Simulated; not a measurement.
# SiN (quartet): r2SCAN, PBE0 over a scan of the distance Si1–N2, 6-31G

Aim: run SiN (quartet) with these functionals over a scan of the distance Si1–N2, and hold them against the top wave-function level at the same points.

Computed with an electronic-structure code, Gaussian basis. Level: 6-31G, all electrons in the functionals.

To be run: r2SCAN, PBE0, at 1.516 Å; 1.729 Å; 1.889 Å; 2.033 Å; 2.257 Å; 2.552 Å; 3.033 Å; 3.468 Å; 4.183 Å; 5.092 Å; 6.394 Å.

23 further runs of the same task are left out: 1 for a known fault of the program, 19 that didn't finish, 3 set aside as unsound or not needed.

### 1 The system

The geometry derives from a PBE0/def2-TZVP stationary point (not a proven minimum). One bond is set to the value named and the two fragments are kept rigid.

2 atoms, charge 0, spin multiplicity 4.

Atoms are counted from 1 here; the program's logs count them from 0.

Bond lengths: Si1–N2 1.889 Å.

No dispersion term is added.

The geometry shown and the zero of energy belong to the point 1.889 Å. The yardstick, FCI, and other wave-function levels (R restricted, U unrestricted, valence and pair active spaces) come from earlier runs.

### 2 r2SCAN, 1.516 Å

File in.yaml:

```yaml
crystal:
  periodic: [false, false, false]
  atoms:
    - {symbol: Si, position_ang: [0.000000, 0.000000, 0.000000]}
    - {symbol: N, position_ang: [0.000000, 0.000000, 1.516000]}
basis:
  gaussian: {orbitals: 6-31G}
magnetization: {spin_polarized: true, initial_magnetization: 3}
hamiltonian: {xc: {name: r2SCAN}}
output: {forces: true}
```

The run is started by

```sh
$ dft run in.yaml --threads 1 --pin off --events-out ev --progress --plain --max-ram 2393MiB
```

What it wrote:

```text
Functional definition: r2SCAN
  name "r2SCAN"
  cite "Furness, Kaplan, Ning, Perdew & Sun, J. Phys. Chem. Lett. 11, 8208 (2020) doi:10.1021/acs.jpclett.0c02405"
  cite "Furness, Kaplan, Ning, Perdew & Sun, J. Phys. Chem. Lett. 11, 9248 (2020) doi:10.1021/acs.jpclett.0c03077"
  parent r2scan
  parameter k0 = 0.174
  parameter k1 = 0.065
  parameter a1 = 4.9479
  exchange = r2scan_x(k0 = k0, k1 = k1, a1 = a1)
  correlation = r2scan_c
273 factors; integrals over basis functions are off by at most 9.7e-5 eV
mean field evaluation 1: about -9350.4894 eV, gradient 3.2e1 eV
mean field evaluation 2: about -9315.3172 eV, gradient 7.0e1 eV
mean field evaluation 4: about -9356.1124 eV, gradient 9.7e0 eV
mean field evaluation 8: about -9356.7415 eV, gradient 1.1e-1 eV
mean field evaluation 16: about -9350.4894 eV, gradient 3.2e1 eV
mean field evaluation 32: about -9356.7416 eV, gradient 1.2e-3 eV
mean field evaluation 64: about -9356.0018 eV, gradient 2.8e0 eV
mean field evaluation 96: about -9355.8283 eV, gradient 3.9e0 eV
mean field -9356.74159226 eV, -343.8539112882 hartree, gradient 4.8e-5 eV, S^2 3.758171; 13 other end points of the search recorded, 0 dependent functions left out
the calculation of the forces begins
reference -9356.74160158 eV, -343.8539116310 hartree; 12, 9 occupied and 10, 13 virtual orbitals, 273 factors
Total energy: -9356.74160158 eV, -343.8539116310 hartree
Atom 0 at     0.000000     0.000000     0.000000 Å, force    -0.000000     0.000000   -13.477966 eV/Å
Atom 1 at     0.000000     0.000000     1.516000 Å, force     0.000000    -0.000000    13.477966 eV/Å
Dipole moment:    -0.000000     0.000000    -0.250099 e Å
```

Wall time 6.5 s (1 thread of Arm Neoverse V1, shared host).

From the report: ⟨S²⟩ of the determinant 3.758 (pure quartet: 3.75).

### 3 r2SCAN, 1.729 Å

in.yaml: that of step 2 with these lines changed.

```diff
@@ -4,3 +4,3 @@
     - {symbol: Si, position_ang: [0.000000, 0.000000, 0.000000]}
-    - {symbol: N, position_ang: [0.000000, 0.000000, 1.516000]}
+    - {symbol: N, position_ang: [0.000000, 0.000000, 1.729000]}
 basis:
```

The command is unchanged.

What it wrote, cut to the lines that bear on the results:

```text
Functional definition: r2SCAN
  name "r2SCAN"
  cite "Furness, Kaplan, Ning, Perdew & Sun, J. Phys. Chem. Lett. 11, 8208 (2020) doi:10.1021/acs.jpclett.0c02405"
  cite "Furness, Kaplan, Ning, Perdew & Sun, J. Phys. Chem. Lett. 11, 9248 (2020) doi:10.1021/acs.jpclett.0c03077"
  parent r2scan
[...]
272 factors; integrals over basis functions are off by at most 1.1e-4 eV
[...]
mean field -9358.30006641 eV, -343.9111841570 hartree, gradient 5.5e-6 eV, S^2 3.775594; 11 other end points of the search recorded, 0 dependent functions left out
[...]
reference -9358.30007524 eV, -343.9111844815 hartree; 12, 9 occupied and 10, 13 virtual orbitals, 272 factors
Total energy: -9358.30007524 eV, -343.9111844815 hartree
Atom 0 at     0.000000     0.000000     0.000000 Å, force     0.000000     0.000000    -2.838568 eV/Å
Atom 1 at     0.000000     0.000000     1.729000 Å, force    -0.000000    -0.000000     2.838568 eV/Å
Dipole moment:     0.000000    -0.000000    -0.292948 e Å
```

It took 5.5 s on 1 thread of Arm Neoverse V1, shared host.

From the report: ⟨S²⟩ of the determinant 3.776 (pure quartet: 3.75).

### 4 r2SCAN, 1.889 Å

File in.yaml:

```yaml
crystal:
  periodic: [false, false, false]
  atoms:
    - {symbol: Si, position_ang: [0.000000, 0.000000, 0.000000]}
    - {symbol: N, position_ang: [0.000000, 0.000000, 1.889128]}
basis:
  gaussian: {orbitals: 6-31G}
magnetization: {spin_polarized: true, initial_magnetization: 3}
hamiltonian: {xc: {name: r2SCAN}}
```

Launched as before.

What it wrote, cut to the lines that bear on the results:

```text
Functional definition: r2SCAN
  name "r2SCAN"
  cite "Furness, Kaplan, Ning, Perdew & Sun, J. Phys. Chem. Lett. 11, 8208 (2020) doi:10.1021/acs.jpclett.0c02405"
  cite "Furness, Kaplan, Ning, Perdew & Sun, J. Phys. Chem. Lett. 11, 9248 (2020) doi:10.1021/acs.jpclett.0c03077"
  parent r2scan
[...]
272 factors; integrals over basis functions are off by at most 1.2e-4 eV
[...]
mean field -9358.56932727 eV, -343.9210793110 hartree, gradient 4.0e-7 eV, S^2 3.760597; 11 other end points of the search recorded, 0 dependent functions left out
reference -9358.56933622 eV, -343.9210796398 hartree; 12, 9 occupied and 10, 13 virtual orbitals, 272 factors
Total energy: -9358.56933622 eV, -343.9210796398 hartree
```

Run time: 8.5 s. Hardware: 1 thread of Arm Neoverse V1, shared host.

From the report: ⟨S²⟩ of the determinant 3.761 (pure quartet: 3.75).

### 5 r2SCAN, 2.033 Å

File in.yaml:

```yaml
crystal:
  periodic: [false, false, false]
  atoms:
    - {symbol: Si, position_ang: [0.000000, 0.000000, 0.000000]}
    - {symbol: N, position_ang: [0.000000, 0.000000, 2.033000]}
basis:
  gaussian: {orbitals: 6-31G}
magnetization: {spin_polarized: true, initial_magnetization: 3}
hamiltonian: {xc: {name: r2SCAN}}
output: {forces: true}
```

Same command.

What it wrote, cut to the lines that bear on the results:

```text
Functional definition: r2SCAN
  name "r2SCAN"
  cite "Furness, Kaplan, Ning, Perdew & Sun, J. Phys. Chem. Lett. 11, 8208 (2020) doi:10.1021/acs.jpclett.0c02405"
  cite "Furness, Kaplan, Ning, Perdew & Sun, J. Phys. Chem. Lett. 11, 9248 (2020) doi:10.1021/acs.jpclett.0c03077"
  parent r2scan
[...]
272 factors; integrals over basis functions are off by at most 1.3e-4 eV
[...]
mean field -9358.70542585 eV, -343.9260808416 hartree, gradient 5.1e-6 eV, S^2 3.763843; 12 other end points of the search recorded, 0 dependent functions left out
[...]
reference -9358.70543468 eV, -343.9260811662 hartree; 12, 9 occupied and 10, 13 virtual orbitals, 272 factors
Total energy: -9358.70543468 eV, -343.9260811662 hartree
Atom 0 at     0.000000     0.000000     0.000000 Å, force    -0.000000     0.000000     0.005078 eV/Å
Atom 1 at     0.000000     0.000000     2.033000 Å, force     0.000000    -0.000000    -0.005078 eV/Å
Dipole moment:     0.000000    -0.000000    -0.264012 e Å
```

Wall time 4.6 s (1 thread of Arm Neoverse V1, shared host).

From the report: ⟨S²⟩ of the determinant 3.764 (pure quartet: 3.75).

From 1.889 Å: -0.136 eV.

### 6 r2SCAN, 2.257 Å

File in.yaml:

```yaml
crystal:
  periodic: [false, false, false]
  atoms:
    - {symbol: Si, position_ang: [0.000000, 0.000000, 0.000000]}
    - {symbol: N, position_ang: [0.000000, 0.000000, 2.257000]}
basis:
  gaussian: {orbitals: 6-31G}
magnetization: {spin_polarized: true, initial_magnetization: 3}
hamiltonian: {xc: {name: r2SCAN}}
```

Same command.

What it wrote, cut to the lines that bear on the results:

```text
Functional definition: r2SCAN
  name "r2SCAN"
  cite "Furness, Kaplan, Ning, Perdew & Sun, J. Phys. Chem. Lett. 11, 8208 (2020) doi:10.1021/acs.jpclett.0c02405"
  cite "Furness, Kaplan, Ning, Perdew & Sun, J. Phys. Chem. Lett. 11, 9248 (2020) doi:10.1021/acs.jpclett.0c03077"
  parent r2scan
[...]
272 factors; integrals over basis functions are off by at most 1.6e-4 eV
[...]
mean field -9358.50922448 eV, -343.9188705743 hartree, gradient 1.1e-5 eV, S^2 3.781646; 11 other end points of the search recorded, 0 dependent functions left out
reference -9358.50923325 eV, -343.9188708964 hartree; 12, 9 occupied and 10, 13 virtual orbitals, 272 factors
Total energy: -9358.50923325 eV, -343.9188708964 hartree
```

Wall time 4.2 s (1 thread of Arm Neoverse V1, shared host).

From the report: ⟨S²⟩ of the determinant 3.782 (pure quartet: 3.75).

From 1.889 Å: +0.060 eV.

### 7 r2SCAN, 2.552 Å

File in.yaml:

```yaml
crystal:
  periodic: [false, false, false]
  atoms:
    - {symbol: Si, position_ang: [0.000000, 0.000000, 0.000000]}
    - {symbol: N, position_ang: [0.000000, 0.000000, 2.552000]}
basis:
  gaussian: {orbitals: 6-31G}
magnetization: {spin_polarized: true, initial_magnetization: 3}
hamiltonian: {xc: {name: r2SCAN}}
output: {forces: true}
```

Launched as before.

What it wrote, cut to the lines that bear on the results:

```text
Functional definition: r2SCAN
  name "r2SCAN"
  cite "Furness, Kaplan, Ning, Perdew & Sun, J. Phys. Chem. Lett. 11, 8208 (2020) doi:10.1021/acs.jpclett.0c02405"
  cite "Furness, Kaplan, Ning, Perdew & Sun, J. Phys. Chem. Lett. 11, 9248 (2020) doi:10.1021/acs.jpclett.0c03077"
  parent r2scan
[...]
272 factors; integrals over basis functions are off by at most 1.6e-4 eV
[...]
mean field -9358.01237551 eV, -343.9006117115 hartree, gradient 1.5e-5 eV, S^2 3.912250; 11 other end points of the search recorded, 0 dependent functions left out
[...]
reference -9358.01238424 eV, -343.9006120323 hartree; 12, 9 occupied and 10, 13 virtual orbitals, 272 factors
Total energy: -9358.01238424 eV, -343.9006120323 hartree
Atom 0 at     0.000000     0.000000     0.000000 Å, force    -0.000000     0.000000     1.658145 eV/Å
Atom 1 at     0.000000     0.000000     2.552000 Å, force     0.000000    -0.000000    -1.658145 eV/Å
Dipole moment:     0.000000     0.000000    -0.424338 e Å
```

Run time: 4.7 s. Hardware: 1 thread of Arm Neoverse V1, shared host.

From the report: ⟨S²⟩ of the determinant 3.912 (pure quartet: 3.75).

From 1.889 Å: +0.557 eV.

### 8 r2SCAN, 3.033 Å

in.yaml: that of step 7 with these lines changed.

```diff
@@ -4,3 +4,3 @@
     - {symbol: Si, position_ang: [0.000000, 0.000000, 0.000000]}
-    - {symbol: N, position_ang: [0.000000, 0.000000, 2.552000]}
+    - {symbol: N, position_ang: [0.000000, 0.000000, 3.033000]}
 basis:
```

The command is unchanged.

What it wrote, cut to the lines that bear on the results:

```text
Functional definition: r2SCAN
  name "r2SCAN"
  cite "Furness, Kaplan, Ning, Perdew & Sun, J. Phys. Chem. Lett. 11, 8208 (2020) doi:10.1021/acs.jpclett.0c02405"
  cite "Furness, Kaplan, Ning, Perdew & Sun, J. Phys. Chem. Lett. 11, 9248 (2020) doi:10.1021/acs.jpclett.0c03077"
  parent r2scan
[...]
272 factors; integrals over basis functions are off by at most 1.9e-4 eV
[...]
mean field -9357.43296340 eV, -343.8793187090 hartree, gradient 6.0e-6 eV, S^2 4.361011; 13 other end points of the search recorded, 0 dependent functions left out
[...]
reference -9357.43297232 eV, -343.8793190367 hartree; 12, 9 occupied and 10, 13 virtual orbitals, 272 factors
Total energy: -9357.43297232 eV, -343.8793190367 hartree
Atom 0 at     0.000000     0.000000     0.000000 Å, force     0.000000    -0.000000     0.776251 eV/Å
Atom 1 at     0.000000     0.000000     3.033000 Å, force    -0.000000     0.000000    -0.776251 eV/Å
Dipole moment:    -0.000000    -0.000000    -0.358826 e Å
```

Run time: 6 s. Hardware: 1 thread of Arm Neoverse V1, shared host.

From the report: ⟨S²⟩ of the determinant 4.361 (pure quartet: 3.75). The determinant is far from a pure spin state, so its energy mixes those of several spin states (harmless only where they are near-degenerate, as at dissociation).

From 1.889 Å: +1.136 eV.

### 9 r2SCAN, 3.468 Å

File in.yaml:

```yaml
crystal:
  periodic: [false, false, false]
  atoms:
    - {symbol: Si, position_ang: [0.000000, 0.000000, 0.000000]}
    - {symbol: N, position_ang: [0.000000, 0.000000, 3.468000]}
basis:
  gaussian: {orbitals: 6-31G}
magnetization: {spin_polarized: true, initial_magnetization: 3}
hamiltonian: {xc: {name: r2SCAN}}
```

Same command.

What it wrote, cut to the lines that bear on the results:

```text
Functional definition: r2SCAN
  name "r2SCAN"
  cite "Furness, Kaplan, Ning, Perdew & Sun, J. Phys. Chem. Lett. 11, 8208 (2020) doi:10.1021/acs.jpclett.0c02405"
  cite "Furness, Kaplan, Ning, Perdew & Sun, J. Phys. Chem. Lett. 11, 9248 (2020) doi:10.1021/acs.jpclett.0c03077"
  parent r2scan
[...]
272 factors; integrals over basis functions are off by at most 1.8e-4 eV
[...]
mean field -9357.20092090 eV, -343.8707913045 hartree, gradient 1.2e-6 eV, S^2 4.584944; 13 other end points of the search recorded, 0 dependent functions left out
reference -9357.20093004 eV, -343.8707916403 hartree; 12, 9 occupied and 10, 13 virtual orbitals, 272 factors
Total energy: -9357.20093004 eV, -343.8707916403 hartree
```

Run time: 6.5 s. Hardware: 1 thread of Arm Neoverse V1, shared host.

From the report: ⟨S²⟩ of the determinant 4.585 (pure quartet: 3.75). The determinant is far from a pure spin state, so its energy mixes those of several spin states (harmless only where they are near-degenerate, as at dissociation).

From 1.889 Å: +1.368 eV.

### 10 r2SCAN, 4.183 Å

in.yaml: that of step 9 with these lines changed.

```diff
@@ -4,3 +4,3 @@
     - {symbol: Si, position_ang: [0.000000, 0.000000, 0.000000]}
-    - {symbol: N, position_ang: [0.000000, 0.000000, 3.468000]}
+    - {symbol: N, position_ang: [0.000000, 0.000000, 4.183000]}
 basis:
```

Launched as before.

What it wrote, cut to the lines that bear on the results:

```text
Functional definition: r2SCAN
  name "r2SCAN"
  cite "Furness, Kaplan, Ning, Perdew & Sun, J. Phys. Chem. Lett. 11, 8208 (2020) doi:10.1021/acs.jpclett.0c02405"
  cite "Furness, Kaplan, Ning, Perdew & Sun, J. Phys. Chem. Lett. 11, 9248 (2020) doi:10.1021/acs.jpclett.0c03077"
  parent r2scan
[...]
272 factors; integrals over basis functions are off by at most 3.1e-4 eV
[...]
mean field -9357.05611607 eV, -343.8654698251 hartree, gradient 3.0e-6 eV, S^2 4.714293; 13 other end points of the search recorded, 0 dependent functions left out
reference -9357.05612552 eV, -343.8654701725 hartree; 12, 9 occupied and 10, 13 virtual orbitals, 272 factors
Total energy: -9357.05612552 eV, -343.8654701725 hartree
```

It took 7.5 s on 1 thread of Arm Neoverse V1, shared host.

From the report: ⟨S²⟩ of the determinant 4.714 (pure quartet: 3.75). The determinant is far from a pure spin state, so its energy mixes those of several spin states (harmless only where they are near-degenerate, as at dissociation).

From 1.889 Å: +1.513 eV.

### 11 r2SCAN, 5.092 Å

File in.yaml:

```yaml
crystal:
  periodic: [false, false, false]
  atoms:
    - {symbol: Si, position_ang: [0.000000, 0.000000, 0.000000]}
    - {symbol: N, position_ang: [0.000000, 0.000000, 5.092000]}
basis:
  gaussian: {orbitals: 6-31G}
magnetization: {spin_polarized: true, initial_magnetization: 3}
hamiltonian: {xc: {name: r2SCAN}}
output: {forces: true}
```

Same command.

What it wrote, cut to the lines that bear on the results:

```text
Functional definition: r2SCAN
  name "r2SCAN"
  cite "Furness, Kaplan, Ning, Perdew & Sun, J. Phys. Chem. Lett. 11, 8208 (2020) doi:10.1021/acs.jpclett.0c02405"
  cite "Furness, Kaplan, Ning, Perdew & Sun, J. Phys. Chem. Lett. 11, 9248 (2020) doi:10.1021/acs.jpclett.0c03077"
  parent r2scan
[...]
272 factors; integrals over basis functions are off by at most 2.0e-4 eV
[...]
mean field -9357.01355985 eV, -343.8639059129 hartree, gradient 2.9e-9 eV, S^2 4.749084; 15 other end points of the search recorded, 0 dependent functions left out
[...]
reference -9357.01356961 eV, -343.8639062714 hartree; 12, 9 occupied and 10, 13 virtual orbitals, 272 factors
Total energy: -9357.01356961 eV, -343.8639062714 hartree
Atom 0 at     0.000000     0.000000     0.000000 Å, force    -0.000000     0.000000     0.015152 eV/Å
Atom 1 at     0.000000     0.000000     5.092000 Å, force     0.000000    -0.000000    -0.015152 eV/Å
Dipole moment:     0.000000     0.000000    -0.014678 e Å
```

It took 14 s on 1 thread of Arm Neoverse V1, shared host.

From the report: ⟨S²⟩ of the determinant 4.749 (pure quartet: 3.75). The determinant is far from a pure spin state, so its energy mixes those of several spin states (harmless only where they are near-degenerate, as at dissociation).

From 1.889 Å: +1.556 eV.

### 12 r2SCAN, 6.394 Å

in.yaml: that of step 11 with these lines changed.

```diff
@@ -4,3 +4,3 @@
     - {symbol: Si, position_ang: [0.000000, 0.000000, 0.000000]}
-    - {symbol: N, position_ang: [0.000000, 0.000000, 5.092000]}
+    - {symbol: N, position_ang: [0.000000, 0.000000, 6.394000]}
 basis:
```

Launched as before.

What it wrote, cut to the lines that bear on the results:

```text
Functional definition: r2SCAN
  name "r2SCAN"
  cite "Furness, Kaplan, Ning, Perdew & Sun, J. Phys. Chem. Lett. 11, 8208 (2020) doi:10.1021/acs.jpclett.0c02405"
  cite "Furness, Kaplan, Ning, Perdew & Sun, J. Phys. Chem. Lett. 11, 9248 (2020) doi:10.1021/acs.jpclett.0c03077"
  parent r2scan
[...]
272 factors; integrals over basis functions are off by at most 1.5e-4 eV
[...]
mean field -9357.00810301 eV, -343.8637053776 hartree, gradient 1.6e-10 eV, S^2 4.753287; 17 other end points of the search recorded, 0 dependent functions left out
[...]
reference -9357.00811407 eV, -343.8637057844 hartree; 12, 9 occupied and 10, 13 virtual orbitals, 272 factors
Total energy: -9357.00811407 eV, -343.8637057844 hartree
Atom 0 at     0.000000     0.000000     0.000000 Å, force     0.000000    -0.000000     0.000149 eV/Å
Atom 1 at     0.000000     0.000000     6.394000 Å, force    -0.000000     0.000000    -0.000149 eV/Å
Dipole moment:    -0.000006    -0.000289     0.000971 e Å
```

Run time: 68 s. Hardware: 1 thread of Arm Neoverse V1, shared host.

From the report: ⟨S²⟩ of the determinant 4.753 (pure quartet: 3.75). The determinant is far from a pure spin state, so its energy mixes those of several spin states (harmless only where they are near-degenerate, as at dissociation).

From 1.889 Å: +1.561 eV.

### 13 PBE0, 1.516 Å

File in.yaml:

```yaml
crystal:
  periodic: [false, false, false]
  atoms:
    - {symbol: Si, position_ang: [0.000000, 0.000000, 0.000000]}
    - {symbol: N, position_ang: [0.000000, 0.000000, 1.516000]}
basis:
  gaussian: {orbitals: 6-31G}
magnetization: {spin_polarized: true, initial_magnetization: 3}
hamiltonian: {xc: {name: PBE0}}
output: {forces: true, orbitals: {seedname: orbitals}}
```

Launched as before.

What it wrote, cut to the lines that bear on the results:

```text
Functional definition: PBE0
  name "PBE0"
  cite "Adamo & Barone, J. Chem. Phys. 110, 6158 (1999) doi:10.1063/1.478522"
  cite "Perdew, Burke & Ernzerhof, Phys. Rev. Lett. 77, 3865 (1996) doi:10.1103/PhysRevLett.77.3865"
  parent pbe
[...]
273 factors; integrals over basis functions are off by at most 9.7e-5 eV
[...]
mean field -9353.15522031 eV, -343.7221145502 hartree, gradient 3.1e-5 eV, S^2 3.756490; 5 other end points of the search recorded, 0 dependent functions left out
[...]
reference -9353.15524059 eV, -343.7221152955 hartree; 12, 9 occupied and 10, 13 virtual orbitals, 273 factors
Total energy: -9353.15524059 eV, -343.7221152955 hartree
Atom 0 at     0.000000     0.000000     0.000000 Å, force     0.000000    -0.000000   -13.475713 eV/Å
Atom 1 at     0.000000     0.000000     1.516000 Å, force     0.000000     0.000000    13.475713 eV/Å
Dipole moment:    -0.000000     0.000000    -0.246312 e Å
```

Run time: 1.6 s. Hardware: 1 thread of Arm Neoverse V1, shared host.

From the report: ⟨S²⟩ of the determinant 3.756 (pure quartet: 3.75).

### 14 PBE0, 1.729 Å

in.yaml: that of step 13 with these lines changed.

```diff
@@ -4,3 +4,3 @@
     - {symbol: Si, position_ang: [0.000000, 0.000000, 0.000000]}
-    - {symbol: N, position_ang: [0.000000, 0.000000, 1.516000]}
+    - {symbol: N, position_ang: [0.000000, 0.000000, 1.729000]}
 basis:
```

Launched as before.

What it wrote, cut to the lines that bear on the results:

```text
Functional definition: PBE0
  name "PBE0"
  cite "Adamo & Barone, J. Chem. Phys. 110, 6158 (1999) doi:10.1063/1.478522"
  cite "Perdew, Burke & Ernzerhof, Phys. Rev. Lett. 77, 3865 (1996) doi:10.1103/PhysRevLett.77.3865"
  parent pbe
[...]
272 factors; integrals over basis functions are off by at most 1.1e-4 eV
[...]
mean field -9354.72107787 eV, -343.7796587540 hartree, gradient 2.7e-6 eV, S^2 3.768967; 6 other end points of the search recorded, 0 dependent functions left out
[...]
reference -9354.72109714 eV, -343.7796594622 hartree; 12, 9 occupied and 10, 13 virtual orbitals, 272 factors
Total energy: -9354.72109714 eV, -343.7796594622 hartree
Atom 0 at     0.000000     0.000000     0.000000 Å, force     0.000000     0.000000    -2.887990 eV/Å
Atom 1 at     0.000000     0.000000     1.729000 Å, force    -0.000000    -0.000000     2.887990 eV/Å
Dipole moment:    -0.000000    -0.000000    -0.299445 e Å
```

Wall time 2.2 s (1 thread of Arm Neoverse V1, shared host).

From the report: ⟨S²⟩ of the determinant 3.769 (pure quartet: 3.75).

### 15 PBE0, 1.889 Å

File in.yaml:

```yaml
crystal:
  periodic: [false, false, false]
  atoms:
    - {symbol: Si, position_ang: [0.000000, 0.000000, 0.000000]}
    - {symbol: N, position_ang: [0.000000, 0.000000, 1.889128]}
basis:
  gaussian: {orbitals: 6-31G}
magnetization: {spin_polarized: true, initial_magnetization: 3}
hamiltonian: {xc: {name: PBE0}}
output: {orbitals: {seedname: orbitals}}
```

Launched as before.

What it wrote, cut to the lines that bear on the results:

```text
Functional definition: PBE0
  name "PBE0"
  cite "Adamo & Barone, J. Chem. Phys. 110, 6158 (1999) doi:10.1063/1.478522"
  cite "Perdew, Burke & Ernzerhof, Phys. Rev. Lett. 77, 3865 (1996) doi:10.1103/PhysRevLett.77.3865"
  parent pbe
[...]
272 factors; integrals over basis functions are off by at most 1.2e-4 eV
[...]
mean field -9355.18262497 eV, -343.7966202971 hartree, gradient 3.0e-6 eV, S^2 3.757289; 7 other end points of the search recorded, 0 dependent functions left out
reference -9355.18264437 eV, -343.7966210100 hartree; 12, 9 occupied and 10, 13 virtual orbitals, 272 factors
Total energy: -9355.18264437 eV, -343.7966210100 hartree
```

Run time: 2.1 s. Hardware: 1 thread of Arm Neoverse V1, shared host.

From the report: ⟨S²⟩ of the determinant 3.757 (pure quartet: 3.75).

[end of part 1 of 2]
